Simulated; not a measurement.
We consider zinc-blende ZnTe, described by r²SCANh (PAW).

Run with plane-wave cutoff 520 eV, 8×8×8 k mesh, Fermi–Dirac smearing 0.01 eV, scalar-relativistic PAW data made under PBE.

The direct gap at Γ against volume; x = 100 ln(V/28.528 Å³). One gap is withheld.

```tsv
V (Å³/atom)	x	gap (eV)
27.102	-5.13	?
28.039	-1.73	2.436
28.528	0.00	2.344
29.241	2.47	2.214
29.954	4.88	2.090
```

Question: Fit a straight line to the rows shown, give the volume deformation potential and predict the withheld gap.

Answer: Means of the 4 rows: x̄ = 1.405, ȳ = 2.2710 eV. Σ(x − x̄)(y − ȳ) = -1.3095 and Σ(x − x̄)² = 25.012, so the slope is -0.0524 eV per unit of x, and dE_g/d ln V = -5.2 eV. At x = -5.13: 2.2710 + (-0.0524) × (-5.13 − (1.405)) = 2.613 eV. The run gives 2.621 eV, 0.008 eV above the line, as the curve bends the same way over all rows.

Measured, for comparison: band gap 2.43 eV (zero-point renormalisation of 40 meV (experimental, the table's column) added back here, direct; inputs from Miglio et al. (2020), arXiv:2011.12765).

Spin–orbit coupling is not included; with these elements it can move the gap by several tenths of an eV or more.
